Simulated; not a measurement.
# Si₂ (triplet): correlated methods under varied settings at distance Si1–Si2 = 2.735 Å

What do other methods and options give for Si₂ (triplet) at this geometry, and how long do they take?

Program: an electronic-structure code, Gaussian basis. Level of theory: the settings change from run to run. These are calculated values, not measurements.

29 further runs of the same task are left out: 19 that didn't finish, 10 set aside as unsound or not needed. Runs told in other sessions of the task aren't counted.

### 1 The geometry

The geometry derives from a PBE0/def2-TZVP stationary point (not a proven minimum). One bond is set to the value named and the two fragments are kept rigid.

2 atoms, charge 0, spin multiplicity 3.

Atoms are counted from 1 here; the program's logs count them from 0.

No contacts short enough for the rule that draws bonds.

### 2 NEVPT2(6,4)/cc-pVDZ

File in.yaml:

```yaml
crystal:
  periodic: [false, false, false]
  atoms:
    - {symbol: Si, position_ang: [0.000000, 0.000000, 0.000000]}
    - {symbol: Si, position_ang: [0.000000, 0.000000, 2.735000]}
basis:
  gaussian: {orbitals: cc-pVDZ}
magnetization: {spin_polarized: false, initial_magnetization: 2}
correlation: {method: sc_nevpt2, electrons: outside_noble_gas, active_space: {window: {electrons: 6, orbitals: 4}}}
```

On the command line:

```
> dft run in.yaml --threads 1 --pin off --events-out ev --progress --plain --max-ram 2393MiB
```

Log:

```text
Functional definition: HF
  name "HF"
  cite "Fock, Z. Phys. 61, 126 (1930) doi:10.1007/BF01340294"
  parent pbe
  exchange = exact_x
  correlation = 0
370 factors; integrals over basis functions are off by at most 1.3e-3 eV
mean field evaluation 1: about -15720.0782 eV, gradient 4.2e0 eV
mean field evaluation 2: about -15720.1411 eV, gradient 4.5e0 eV
mean field evaluation 4: about -15720.3640 eV, gradient 4.0e-1 eV
mean field evaluation 8: about -15720.3689 eV, gradient 4.3e-2 eV
mean field evaluation 16: about -15720.4506 eV, gradient 5.6e-1 eV
mean field evaluation 32: about -15720.5637 eV, gradient 3.7e-5 eV
mean field evaluation 64: about -15719.4117 eV, gradient 1.3e-1 eV
mean field evaluation 96: about -15720.2779 eV, gradient 2.2e0 eV
mean field evaluation 128: about -15719.3805 eV, gradient 4.2e0 eV
mean field evaluation 160: about -15719.2044 eV, gradient 3.6e0 eV
mean field evaluation 192: about -15720.4747 eV, gradient 7.3e-1 eV
mean field -15720.56374254 eV, -577.7200617574 hartree, gradient 1.8e-6 eV, S^2 2.000000; 18 other end points of the search recorded, 0 dependent functions left out
reference -15720.36890634 eV, -577.7129016592 hartree; 15, 13 occupied and 21, 23 virtual orbitals, 370 factors
state -15720.56374254 eV, -577.7200617574 hartree
state -15720.56374254 eV, -577.7200617574 hartree; corrected -15723.71474900 eV, -577.8358591091 hartree
WARN: 2 active orbitals are nearly empty or full. The corrections depend on them more than the energy does, and are more stable in an active space without them
Total energy: -15723.71474900 eV, -577.8358591091 hartree
```

Run time: 2.1 s. Hardware: 1 thread of Arm Neoverse V1, shared host.

From the report: 8 determinants; active occupations 2.00, 2.00, 1.00, 1.00. The report marks this result as in doubt.

### 3 MP2 on ROHF/def2-SVPD

File in.yaml:

```yaml
crystal:
  periodic: [false, false, false]
  atoms:
    - {symbol: Si, position_ang: [0.000000, 0.000000, 0.000000]}
    - {symbol: Si, position_ang: [0.000000, 0.000000, 2.735000]}
basis:
  gaussian: {orbitals: def2-SVPD}
magnetization: {spin_polarized: false, initial_magnetization: 2}
correlation: {method: mp2, electrons: outside_noble_gas}
```

Launched as before.

Log:

```text
Functional definition: HF
  name "HF"
  cite "Fock, Z. Phys. 61, 126 (1930) doi:10.1007/BF01340294"
  parent pbe
  exchange = exact_x
  correlation = 0
460 factors; integrals over basis functions are off by at most 6.1e-4 eV
mean field evaluation 1: about -15714.9779 eV, gradient 4.4e0 eV
mean field evaluation 2: about -15714.9784 eV, gradient 4.4e0 eV
mean field evaluation 4: about -15715.2365 eV, gradient 4.4e-1 eV
mean field evaluation 8: about -15715.2382 eV, gradient 2.9e-5 eV
mean field evaluation 16: about -15715.2382 eV, gradient 5.6e-5 eV
mean field evaluation 32: about -15714.9779 eV, gradient 4.4e0 eV
mean field evaluation 64: about -15715.3945 eV, gradient 6.6e-1 eV
mean field evaluation 96: about -15714.4042 eV, gradient 3.5e-4 eV
mean field evaluation 128: about -15715.2382 eV, gradient 1.1e-3 eV
mean field -15715.41044012 eV, -577.5306813867 hartree, gradient 7.4e-7 eV, S^2 2.000000; 16 other end points of the search recorded, 0 dependent functions left out
mean field evaluation 160: about -15715.6059 eV, gradient 2.7e-1 eV
mean field evaluation 192: about -15715.6208 eV, gradient 2.2e-1 eV
mean field evaluation 224: about -15715.6147 eV, gradient 1.6e-1 eV
mean field evaluation 256: about -15715.6223 eV, gradient 4.3e-3 eV
mean field evaluation 288: about -15715.0024 eV, gradient 2.6e-2 eV
mean field evaluation 320: about -15715.6223 eV, gradient 4.5e-3 eV
mean field evaluation 352: about -15715.6159 eV, gradient 1.4e-1 eV
mean field evaluation 384: about -15715.3054 eV, gradient 4.3e-1 eV
mean field evaluation 416: about -15715.0280 eV, gradient 4.7e-1 eV
10 core orbitals not correlated: weight in the atoms' cores, before any rotation towards them, 1.000 or more for the frozen orbitals, at most 0.000 for the correlated occupied ones
reference -15715.41044012 eV, -577.5306813867 hartree; 5, 3 occupied and 33, 35 virtual orbitals, 460 factors
second order -3.50455358 eV of doubles, -0.09338397 eV of singles
Total energy: -15719.00837767 eV, -577.6629031528 hartree
```

Wall time 6.5 s (1 thread of Arm Neoverse V1, shared host).

### 4 HF (UHF)/def2-SVPD

File in.yaml:

```yaml
crystal:
  periodic: [false, false, false]
  atoms:
    - {symbol: Si, position_ang: [0.000000, 0.000000, 0.000000]}
    - {symbol: Si, position_ang: [0.000000, 0.000000, 2.735000]}
basis:
  gaussian: {orbitals: def2-SVPD}
magnetization: {spin_polarized: true, initial_magnetization: 2}
hamiltonian: {xc: hf}
output: {forces: true, orbitals: {seedname: orbitals}}
```

Launched as before.

Log:

```text
Functional definition: HF
  name "HF"
  cite "Fock, Z. Phys. 61, 126 (1930) doi:10.1007/BF01340294"
  parent pbe
  exchange = exact_x
  correlation = 0
460 factors; integrals over basis functions are off by at most 6.1e-4 eV
mean field evaluation 1: about -15714.9387 eV, gradient 4.2e0 eV
mean field evaluation 2: about -15714.9393 eV, gradient 4.2e0 eV
mean field evaluation 4: about -15715.3220 eV, gradient 3.7e-1 eV
mean field evaluation 8: about -15715.3253 eV, gradient 9.7e-4 eV
mean field evaluation 16: about -15715.3733 eV, gradient 4.6e-1 eV
mean field evaluation 32: about -15715.4462 eV, gradient 2.0e-1 eV
mean field evaluation 64: about -15715.5934 eV, gradient 1.7e-1 eV
mean field evaluation 96: about -15715.3439 eV, gradient 5.2e-1 eV
mean field evaluation 128: about -15715.5693 eV, gradient 3.7e-1 eV
mean field evaluation 160: about -15715.5168 eV, gradient 6.6e-1 eV
mean field evaluation 192: about -15715.5879 eV, gradient 3.3e-1 eV
mean field evaluation 224: about -15714.6849 eV, gradient 2.6e0 eV
mean field evaluation 256: about -15714.9583 eV, gradient 1.9e-1 eV
mean field evaluation 288: about -15715.4452 eV, gradient 3.1e-1 eV
mean field evaluation 320: about -15715.3252 eV, gradient 5.2e-2 eV
mean field -15715.62231178 eV, -577.5384675265 hartree, gradient 1.7e-5 eV, S^2 2.386476; 11 other end points of the search recorded, 0 dependent functions left out
the calculation of the forces begins
reference -15715.62231178 eV, -577.5384675265 hartree; 15, 13 occupied and 33, 35 virtual orbitals, 460 factors
Total energy: -15715.62231178 eV, -577.5384675265 hartree
Atom 0 at     0.000000     0.000000     0.000000 Å, force     0.000000     0.000001     2.240305 eV/Å
Atom 1 at     0.000000     0.000000     2.735000 Å, force    -0.000000    -0.000001    -2.240305 eV/Å
Dipole moment:     0.023728     0.000000     0.000000 e Å
```

Run time: 3.1 s. Hardware: 1 thread of Arm Neoverse V1, shared host.

From the report: ⟨S²⟩ of the determinant 2.386 (pure triplet: 2.00).

### 5 BCCD on ROHF/6-31G

File in.yaml:

```yaml
crystal:
  periodic: [false, false, false]
  atoms:
    - {symbol: Si, position_ang: [0.000000, 0.000000, 0.000000]}
    - {symbol: Si, position_ang: [0.000000, 0.000000, 2.735000]}
basis:
  gaussian: {orbitals: 6-31G}
magnetization: {spin_polarized: false, initial_magnetization: 2}
correlation: {method: bccd, electrons: valence}
scf: {lower_state_search: full}
```

Same command.

Log:

```text
Functional definition: HF
  name "HF"
  cite "Fock, Z. Phys. 61, 126 (1930) doi:10.1007/BF01340294"
  parent pbe
  exchange = exact_x
  correlation = 0
280 factors; integrals over basis functions are off by at most 2.1e-4 eV
mean field evaluation 1: about -15718.7299 eV, gradient 3.1e0 eV
mean field evaluation 2: about -15718.7316 eV, gradient 3.1e0 eV
mean field evaluation 4: about -15718.8192 eV, gradient 1.5e-1 eV
mean field evaluation 8: about -15718.8192 eV, gradient 9.2e-3 eV
mean field evaluation 16: about -15718.9210 eV, gradient 6.3e-1 eV
mean field evaluation 32: about -15718.8099 eV, gradient 9.2e-1 eV
mean field evaluation 64: about -15718.9016 eV, gradient 1.0e0 eV
mean field evaluation 96: about -15713.8430 eV, gradient 4.5e0 eV
mean field evaluation 128: about -15718.0370 eV, gradient 8.0e-2 eV
mean field evaluation 160: about -15719.0784 eV, gradient 3.4e-1 eV
mean field evaluation 192: about -15718.4371 eV, gradient 6.0e-4 eV
mean field evaluation 224: about -15718.2498 eV, gradient 2.5e0 eV
mean field evaluation 256: about -15718.0371 eV, gradient 1.9e-4 eV
mean field evaluation 288: about -15716.7977 eV, gradient 1.9e-2 eV
mean field evaluation 320: about -15716.1655 eV, gradient 3.2e-4 eV
mean field evaluation 352: about -15717.1544 eV, gradient 2.5e-2 eV
mean field evaluation 384: about -15716.7780 eV, gradient 1.5e0 eV
mean field evaluation 416: about -15716.1655 eV, gradient 7.2e-3 eV
mean field evaluation 448: about -15716.7782 eV, gradient 3.6e-2 eV
mean field evaluation 480: about -15718.8110 eV, gradient 6.9e-1 eV
mean field evaluation 512: about -15717.1544 eV, gradient 2.1e-3 eV
mean field evaluation 544: about -15716.8009 eV, gradient 5.5e-1 eV
mean field evaluation 576: about -15716.1655 eV, gradient 1.2e-2 eV
mean field evaluation 608: about -15718.8192 eV, gradient 1.7e-4 eV
mean field evaluation 640: about -15717.1548 eV, gradient 3.5e-2 eV
mean field evaluation 672: about -15716.7977 eV, gradient 7.5e-4 eV
mean field evaluation 704: about -15715.3777 eV, gradient 7.2e-2 eV
mean field evaluation 736: about -15715.1841 eV, gradient 3.0e-3 eV
mean field evaluation 768: about -15718.2988 eV, gradient 5.9e-3 eV
mean field evaluation 800: about -15718.0295 eV, gradient 6.2e0 eV
mean field evaluation 832: about -15718.4371 eV, gradient 7.0e-4 eV
mean field evaluation 864: about -15717.1963 eV, gradient 2.9e-1 eV
mean field evaluation 896: about -15716.7316 eV, gradient 1.4e-3 eV
mean field evaluation 928: about -15715.1915 eV, gradient 3.0e-1 eV
mean field evaluation 960: about -15712.3056 eV, gradient 1.4e1 eV
mean field evaluation 992: about -15717.2179 eV, gradient 1.8e-4 eV
mean field -15719.08412329 eV, -577.6656867531 hartree, gradient 1.6e-6 eV, S^2 2.000000; 31 other end points of the search recorded, 0 dependent functions left out
mean field evaluation 1024: about -15719.1077 eV, gradient 1.7e-1 eV
mean field evaluation 1056: about -15719.0061 eV, gradient 7.0e-1 eV
mean field evaluation 1088: about -15719.0985 eV, gradient 4.9e-1 eV
mean field evaluation 1120: about -15718.4890 eV, gradient 1.7e-2 eV
mean field evaluation 1152: about -15719.1103 eV, gradient 1.5e-3 eV
mean field evaluation 1184: about -15718.6394 eV, gradient 3.5e-1 eV
mean field evaluation 1216: about -15718.8421 eV, gradient 1.8e-1 eV
mean field evaluation 1248: about -15719.1103 eV, gradient 1.9e-4 eV
mean field evaluation 1280: about -15718.8410 eV, gradient 5.6e-2 eV
mean field evaluation 1312: about -15718.2361 eV, gradient 3.9e0 eV
mean field evaluation 1344: about -15718.3913 eV, gradient 1.3e0 eV
mean field evaluation 1376: about -15718.4547 eV, gradient 1.5e-2 eV
mean field evaluation 1408: about -15718.5035 eV, gradient 3.1e-3 eV
mean field evaluation 1440: about -15718.6394 eV, gradient 3.5e-1 eV
mean field evaluation 1472: about -15718.7384 eV, gradient 2.9e0 eV
mean field evaluation 1504: about -15719.2682 eV, gradient 1.6e-5 eV
mean field evaluation 1536: about -15719.1034 eV, gradient 1.6e-2 eV
mean field evaluation 1568: about -15718.4724 eV, gradient 4.5e-2 eV
mean field evaluation 1600: about -15714.5386 eV, gradient 4.9e0 eV
mean field evaluation 1632: about -15717.9623 eV, gradient 5.7e0 eV
mean field evaluation 1664: about -15719.1019 eV, gradient 1.1e-2 eV
mean field evaluation 1696: about -15719.0841 eV, gradient 2.5e-6 eV
determinant -15719.08412329 eV, -577.6656867531 hartree, with singles and doubles -15721.68178825 eV, -577.7611491795 hartree
determinant -15718.81924414 eV, -577.6559526239 hartree, with singles and doubles -15721.67075017 eV, -577.7607435377 hartree
determinant -15718.43710668 eV, -577.6419093312 hartree, with singles and doubles -15720.49997893 eV, -577.7177184882 hartree
determinant -15718.29883606 eV, -577.6368279795 hartree, with singles and doubles -15721.43301348 eV, -577.7520068752 hartree
determinant -15718.29883606 eV, -577.6368279795 hartree, with singles and doubles -15721.43301380 eV, -577.7520068873 hartree
determinant -15718.03710240 eV, -577.6272094451 hartree, with singles and doubles -15721.44206898 eV, -577.7523396589 hartree
determinant -15717.21791327 eV, -577.5971047997 hartree, with singles and doubles -15719.54702825 eV, -577.6826981965 hartree
determinant -15717.15437325 eV, -577.5947697471 hartree, with singles and doubles -15719.55134488 eV, -577.6828568296 hartree
determinant -15716.79769135 eV, -577.5816619289 hartree, with singles and doubles -15719.81048939 eV, -577.6923802147 hartree
determinant -15716.77818911 eV, -577.5809452351 hartree, with singles and doubles -15720.04156006 eV, -577.7008719054 hartree
determinant -15716.73155385 eV, -577.5792314206 hartree, with singles and doubles -15718.85208157 eV, -577.6571593773 hartree
determinant -15716.16553665 eV, -577.5584306721 hartree, with singles and doubles -15718.95429061 eV, -577.6609154901 hartree
determinant -15716.09039735 eV, -577.5556693538 hartree, with singles and doubles -15719.92555528 eV, -577.6966088081 hartree
determinant -15719.08412329 eV, -577.6656867531 hartree, with singles and doubles -15721.68676417 eV, -577.7613320411 hartree
determinant -15718.81924414 eV, -577.6559526239 hartree, with singles and doubles -15721.67075163 eV, -577.7607435913 hartree
determinant -15718.29883606 eV, -577.6368279795 hartree, with singles and doubles -15721.45845830 eV, -577.7529419552 hartree
determinant -15718.29883606 eV, -577.6368279795 hartree, with singles and doubles -15721.45845767 eV, -577.7529419321 hartree
determinant -15718.03710240 eV, -577.6272094451 hartree, with singles and doubles -15721.44368358 eV, -577.7523989943 hartree
unrestricted determinant -15719.26819973 eV, -577.6724514374 hartree, S^2 2.8783
10 core orbitals not correlated: weight in the atoms' cores, before any rotation towards them, 1.000 or more for the frozen orbitals, at most 0.000 for the correlated occupied ones
reference -15718.81924414 eV, -577.6559526239 hartree; 5, 3 occupied and 11, 13 virtual orbitals, 280 factors
second order -2.38181789 eV of doubles, -0.01520403 eV of singles
cycle   1  -2.84109529 eV  change    1.0e-2 eV  update   4.3e-3
cycle   2  -2.84151393 eV  change   -4.2e-4 eV  update   1.1e-3
cycle   3  -2.84135162 eV  change    1.6e-4 eV  update   3.9e-4
cycle   4  -2.84145772 eV  change   -1.1e-4 eV  update   1.8e-4
cycle   5  -2.84145437 eV  change    3.3e-6 eV  update   5.2e-5
cycle   6  -2.84145315 eV  change    1.2e-6 eV  update   1.7e-5
cycle   7  -2.84145383 eV  change   -6.9e-7 eV  update   4.9e-6
WARN: these amplitudes may be one of several solutions (largest doubles amplitude 0.16, level shift 0.39 eV)
Total energy: -15721.66069798 eV, -577.7603741263 hartree
```

Wall time 5.5 s (1 thread of Arm Neoverse V1, shared host).

From the report: correlation -2.8415 eV; largest double amplitude 0.16. The report flags that the cluster equations may have other roots.

[end of part 1 of 2]
